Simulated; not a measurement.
**(CdSe)2 ring (Cd2Se2): one molecule under many settings**

Aim: run (CdSe)2 ring (Cd2Se2) under a spread of inputs, and see what each costs and gives.

The runs use an electronic-structure code, Gaussian basis; the settings change from run to run.

2 further runs of the same task are left out: 2 set aside as unsound or not needed. Runs told in other sessions of the task aren't counted.

## 1. The relaxed structure

The geometry comes from an earlier relaxation with r2SCAN-D4/def2-SVP; it is a stationary point. Cd takes a core potential in def2 sets; no spin-orbit term is included.

4 atoms, charge 0, spin multiplicity 1.

Atoms are counted from 1 here; the program's logs count them from 0.

Bond lengths: Cd1–Se2 2.563 Å, Cd1–Se4 2.563 Å, Se2–Cd3 2.563 Å, Cd3–Se4 2.563 Å. Angles: Se2–Cd1–Se4 113.9°, Cd1–Se2–Cd3 66.1°, Se2–Cd3–Se4 113.9°, Cd1–Se4–Cd3 66.1°.

## 2. CAM-B3LYP/def2-SVPD

Set apart from the defaults: density fitting with def2-universal-jkfit, a grid of angular degree 47.

in.yaml reads:

```yaml
crystal:
  periodic: [false, false, false]
  atoms:
    - {symbol: Cd, position_ang: [-1.286116, 0.055316, -0.545110]}
    - {symbol: Se, position_ang: [-0.841344, -0.274123, 1.957196]}
    - {symbol: Cd, position_ang: [1.286117, -0.054949, 0.545160]}
    - {symbol: Se, position_ang: [0.841354, 0.273756, -1.957246]}
basis:
  gaussian: {orbitals: def2-SVPD, fitting: {mean_field: def2-universal-jkfit}, final_grid: {core_spheres: 20, valence_spheres: 16, degree: 47}}
hamiltonian: {xc: {name: CAM-B3LYP}}
output: {forces: true}
```

The run is started by

```console
> dft run in.yaml --threads 4 --pin off --events-out ev --progress --plain --max-ram 3916MiB
```

What it wrote:

```text
Functional definition: CAM-B3LYP
  name "CAM-B3LYP"
  cite "Yanai, Tew & Handy, Chem. Phys. Lett. 393, 51 (2004) doi:10.1016/j.cplett.2004.06.011"
  cite "Iikura, Tsuneda, Yanai & Hirao, J. Chem. Phys. 115, 3540 (2001) doi:10.1063/1.1383587"
  cite "Becke, Phys. Rev. A 38, 3098 (1988) doi:10.1103/PhysRevA.38.3098"
  cite "Lee, Yang & Parr, Phys. Rev. B 37, 785 (1988) doi:10.1103/PhysRevB.37.785"
  cite "Vosko, Wilk & Nusair, Can. J. Phys. 58, 1200 (1980) doi:10.1139/p80-159"
  parameter alpha = 0.19
  parameter beta = 0.46
  parameter omega = 0.33/bohr
  parameter ac = 0.81
  # Exact exchange under (alpha + beta erf(omega r))/r, Becke's under what is left of 1/r.
  exchange = (1 - alpha - beta)*b88_x + beta*b88_x_sr(omega) + alpha*exact_x + beta*exact_x_lr(omega)
  correlation = (1 - ac)*vwn5_c + ac*lyp_c
1042 factors; integrals over basis functions are off by at most 5.9e-2 eV
1042 factors; integrals over basis functions are off by at most 1.9e-4 eV
mean field evaluation 1: about -139815.0588 eV, gradient 3.2e1 eV
mean field evaluation 2: about -139814.5483 eV, gradient 3.8e1 eV
mean field evaluation 4: about -139818.5533 eV, gradient 6.9e-1 eV
mean field evaluation 8: about -139818.5639 eV, gradient 1.2e-2 eV
mean field evaluation 16: about -139818.5639 eV, gradient 1.4e-5 eV
mean field -139818.56394732 eV, -5138.2374526373 hartree, gradient 1.4e-5 eV, S^2 0.000000; 0 other end points of the search recorded, 0 dependent functions left out
the calculation of the forces begins
reference -139818.56405722 eV, -5138.2374566763 hartree; 54, 54 occupied and 96, 96 virtual orbitals, 1042 factors
Total energy: -139818.56405722 eV, -5138.2374566763 hartree
Atom 0 at    -1.286116     0.055316    -0.545110 Å, force    -0.077834     0.002975    -0.033114 eV/Å
Atom 1 at    -0.841344    -0.274123     1.957196 Å, force     0.058839     0.019516    -0.136730 eV/Å
Atom 2 at     1.286117    -0.054949     0.545160 Å, force     0.077844    -0.003718     0.033015 eV/Å
Atom 3 at     0.841354     0.273756    -1.957246 Å, force    -0.058850    -0.018773     0.136830 eV/Å
Dipole moment:    -0.000004     0.000294     0.000039 e Å
```

Wall time 7 s (4 threads of Arm Neoverse V1, shared host); peak memory 0.82 GiB.

Largest force 0.150 eV/Å, dipole 0.00 D.

## 3. B2GP-PLYP/def2-SVP

Set apart from the defaults: charge -1, multiplicity 2, coordinates scaled by 0.96, density fitting with def2-universal-jkfit, a point charge of -1.00 e beside it.

in.yaml reads:

```yaml
crystal:
  periodic: [false, false, false]
  atoms:
    - {symbol: Cd, position_ang: [-1.234672, 0.053103, -0.523306]}
    - {symbol: Se, position_ang: [-0.807691, -0.263158, 1.878908]}
    - {symbol: Cd, position_ang: [1.234672, -0.052751, 0.523354]}
    - {symbol: Se, position_ang: [0.807700, 0.262805, -1.878956]}
basis:
  gaussian: {orbitals: def2-SVP, fitting: {mean_field: def2-universal-jkfit}, point_charges: [{charge: -1.00, position_ang: [5.055, 0.213, -0.612]}]}
total_charge: -1
magnetization: {spin_polarized: true, initial_magnetization: 1}
hamiltonian: {xc: {name: B2GP-PLYP}}
output: {forces: true}
```

The command is unchanged.

What it wrote:

```text
Functional definition: B2GP-PLYP
  name "B2GP-PLYP"
  cite "Karton, Tarnopolsky, Lamère, Schatz & Martin, J. Phys. Chem. A 112, 12868 (2008) doi:10.1021/jp801805p"
  cite "Becke, Phys. Rev. A 38, 3098 (1988) doi:10.1103/PhysRevA.38.3098"
  cite "Lee, Yang & Parr, Phys. Rev. B 37, 785 (1988) doi:10.1103/PhysRevB.37.785"
  parameter a = 0.65
  parameter c = 0.36
  exchange = (1 - a)*b88_x + a*exact_x
  correlation = (1 - c)*lyp_c + c*(mp2_os + mp2_ss)
1042 factors; integrals over basis functions are off by at most 7.7e-3 eV
mean field evaluation 1: about -139755.7515 eV, gradient 1.8e1 eV
mean field evaluation 2: about -139755.7519 eV, gradient 1.8e1 eV
mean field evaluation 4: about -139757.8364 eV, gradient 1.8e0 eV
mean field evaluation 8: about -139757.8892 eV, gradient 8.2e-2 eV
mean field evaluation 16: about -139757.8894 eV, gradient 1.2e-3 eV
mean field -139757.88941085 eV, -5136.0077045490 hartree, gradient 8.8e-6 eV, S^2 0.761950; 2 other end points of the search recorded, 0 dependent functions left out
18 core orbitals not correlated: weight in the atoms' cores, before any rotation towards them, 1.000 or more for the frozen orbitals, at most 0.000 for the correlated occupied ones
reference -139757.88951314 eV, -5136.0077083081 hartree; 37, 36 occupied and 71, 72 virtual orbitals, 1042 factors
second order -37.64049505 eV of doubles, -0.00000000 eV of singles
the calculation of the forces begins
mean field evaluation 32: about -139757.8894 eV, gradient 8.8e-6 eV
Total energy: -139771.44009136 eV, -5136.5056828727 hartree
Atom 0 at    -1.234672     0.053103    -0.523306 Å, force    -2.796928     0.143888    -1.364820 eV/Å
Atom 1 at    -0.807691    -0.263158     1.878908 Å, force    -0.314936    -0.291367     2.130568 eV/Å
Atom 2 at     1.234672    -0.052751     0.523354 Å, force     2.055682    -0.031114     0.485825 eV/Å
Atom 3 at     0.807700     0.262805    -1.878956 Å, force     0.860138     0.195026    -1.406594 eV/Å
Dipole moment:     1.318576     0.001378     0.175266 e Å
```

Run time: 21 s. Hardware: 4 threads of Arm Neoverse V1, shared host; peak memory 0.6 GiB.

Largest force 3.115 eV/Å, ⟨S²⟩ 0.762.

## 4. B97M-V/def2-TZVP

Options: unrestricted orbitals, atoms shaken by 0.03 Å, density fitting with def2-universal-jkfit, the search for lower states set to off.

in.yaml reads:

```yaml
crystal:
  periodic: [false, false, false]
  atoms:
    - {symbol: Cd, position_ang: [-1.272242, 0.025992, -0.527626]}
    - {symbol: Se, position_ang: [-0.810967, -0.299886, 1.926454]}
    - {symbol: Cd, position_ang: [1.256279, -0.004089, 0.523258]}
    - {symbol: Se, position_ang: [0.824582, 0.271135, -1.999494]}
basis:
  gaussian: {orbitals: def2-TZVP, fitting: {mean_field: def2-universal-jkfit}}
magnetization: {spin_polarized: true, initial_magnetization: 0}
hamiltonian: {xc: {name: B97M-V}}
scf: {lower_state_search: off}
```

Same command.

What it wrote:

```text
Functional definition: B97M-V
  name "B97M-V"
  cite "Mardirossian & Head-Gordon, J. Chem. Phys. 142, 074111 (2015) doi:10.1063/1.4907719"
  cite "Becke, J. Chem. Phys. 107, 8554 (1997) doi:10.1063/1.475007"
  cite "Vydrov & Van Voorhis, J. Chem. Phys. 133, 244103 (2010) doi:10.1063/1.3521275"
  # Of w^i u^j: cxij and so on, Table III.
  parameter cx00 = 1.000
  parameter cx01 = 1.308
  parameter cx02 = 1.901
  parameter cx10 = 0.416
  parameter cx11 = 3.070
  parameter css00 = 1.000
  parameter css02 = -1.855
  parameter css10 = -5.668
  parameter css32 = -20.497
  parameter css42 = -20.364
  parameter cos00 = 1.000
  parameter cos01 = 1.573
  parameter cos03 = -6.298
  parameter cos10 = 2.535
  parameter cos32 = -6.427
  parameter b = 6.0
  parameter c = 0.01
  gx(w, u) = cx00 + cx01*u + cx02*u^2 + (cx10 + cx11*u)*w
  gss(w, u) = css00 + css02*u^2 + css10*w + (css32*w^3 + css42*w^4)*u^2
  gos(w, u) = cos00 + cos01*u + cos03*u^3 + cos10*w + cos32*w^3*u^2
  exchange = spin_sum(e_x_unif_s*gx(b97_w, b97_u_x))
  correlation = spin_sum(e_c_pw_mod_same_spin*gss(b97_w, b97_u_same))
      + integral(e_c_pw_mod_opposite_spin*gos(b97_w_opposite, b97_u_opposite)) + vv10(b, c)
these checks for a lower state are left out or cut short: stability, starts, cluster_reference, orbital_swaps, neighbouring_geometries, increment
1042 factors; integrals over basis functions are off by at most 5.2e-1 eV
mean field evaluation 1: about -139801.3844 eV, gradient 3.0e1 eV
mean field evaluation 2: about -139759.8649 eV, gradient 7.8e1 eV
mean field evaluation 4: about -139806.3773 eV, gradient 1.3e1 eV
mean field evaluation 8: about -139807.7369 eV, gradient 1.7e-1 eV
mean field evaluation 16: about -139807.7371 eV, gradient 4.5e-5 eV
mean field -139807.73706803 eV, -5137.8395721625 hartree, gradient 8.6e-6 eV, S^2 0.000000; 0 other end points of the search recorded, 0 dependent functions left out
reference -139807.73712135 eV, -5137.8395741217 hartree; 54, 54 occupied and 122, 122 virtual orbitals, 1042 factors
Total energy: -139807.73712135 eV, -5137.8395741217 hartree
Checks for a lower state left out: stability, starts, cluster_reference, orbital_swaps, neighbouring_geometries, increment
```

It took 9 s on 4 threads of Arm Neoverse V1, shared host.

⟨S²⟩ 0.000.

## 5. rPW86-PBE/def2-mTZVP

in.yaml reads:

```yaml
crystal:
  periodic: [false, false, false]
  atoms:
    - {symbol: Cd, position_ang: [-1.286116, 0.055316, -0.545110]}
    - {symbol: Se, position_ang: [-0.841344, -0.274123, 1.957196]}
    - {symbol: Cd, position_ang: [1.286117, -0.054949, 0.545160]}
    - {symbol: Se, position_ang: [0.841354, 0.273756, -1.957246]}
basis:
  gaussian: {orbitals: def2-mTZVP}
hamiltonian: {xc: {name: rPW86-PBE}}
scf: {omitted_lower_state_checks: [starts]}
output: {forces: true}
```

The command is unchanged.

What it wrote:

```text
Functional definition: rPW86-PBE
  name "rPW86-PBE"
  cite "Murray, Lee & Langreth, J. Chem. Theory Comput. 5, 2754 (2009) doi:10.1021/ct900365q"
  cite "Perdew, Burke & Ernzerhof, Phys. Rev. Lett. 77, 3865 (1996) doi:10.1103/PhysRevLett.77.3865"
  parent pbe
  exchange = rpw86_x
  correlation = pbe_c
these checks for a lower state are left out or cut short: starts
1478 factors; their error is unknown
mean field evaluation 1: about -139880.7614 eV, gradient 4.5e1 eV
mean field evaluation 2: about -139833.0131 eV, gradient 1.2e2 eV
mean field evaluation 4: about -139887.3636 eV, gradient 6.4e0 eV
mean field evaluation 8: about -139887.3761 eV, gradient 1.1e-1 eV
mean field evaluation 16: about -139887.3762 eV, gradient 3.7e-5 eV
mean field -139887.37615158 eV, -5140.7662545014 hartree, gradient 1.9e-5 eV, S^2 0.000000; 0 other end points of the search recorded, 0 dependent functions left out
the calculation of the forces begins
reference -139887.37624709 eV, -5140.7662580115 hartree; 54, 54 occupied and 84, 84 virtual orbitals, 1478 factors
Total energy: -139887.37624709 eV, -5140.7662580115 hartree
Atom 0 at    -1.286116     0.055316    -0.545110 Å, force    -0.607512     0.025879    -0.257604 eV/Å
Atom 1 at    -0.841344    -0.274123     1.957196 Å, force    -0.300088    -0.097549     0.698230 eV/Å
Atom 2 at     1.286117    -0.054949     0.545160 Å, force     0.607516    -0.026227     0.257557 eV/Å
Atom 3 at     0.841354     0.273756    -1.957246 Å, force     0.300083     0.097897    -0.698183 eV/Å
Dipole moment:    -0.000003     0.000220     0.000030 e Å
Checks for a lower state left out: starts
```

Run time: 5 s. Hardware: 4 threads of Arm Neoverse V1, shared host.

Largest force 0.766 eV/Å, dipole 0.00 D.

## 6. All runs side by side

| level | charge | multiplicity | geometry | functions | energy (eV) | time |
| --- | --- | --- | --- | --- | --- | --- |
| CAM-B3LYP/def2-SVPD | 0 | 1 | relaxed | 150 | -139818.564 | 7 s |
| B2GP-PLYP/def2-SVP | -1 | 2 | scaled, point charge | 126 | -139771.440 | 21 s |
| B97M-V/def2-TZVP | 0 | 1 | shaken | 176 | -139807.737 | 9 s |
| rPW86-PBE/def2-mTZVP | 0 | 1 | relaxed | 138 | -139887.376 | 5 s |

## 7. Outcome

| quantity | value |
| --- | --- |
| runs | 4 |
| quickest | rPW86-PBE/def2-mTZVP, 5 s |
| slowest | B2GP-PLYP/def2-SVP, 21 s |
| spread of total energies, same state and geometry | 68.8 eV |
| dipole, same state and geometry | 0.00 to 0.00 D |

In words: B2GP-PLYP/def2-SVP took 4 times as long as rPW86-PBE/def2-mTZVP. The jobs differ in tasks and options as well as level. At the r2SCAN-D4/def2-SVP geometry and in the same state, the sound runs without point charges leave forces up to 0.77 eV/Å (rPW86-PBE/def2-mTZVP).
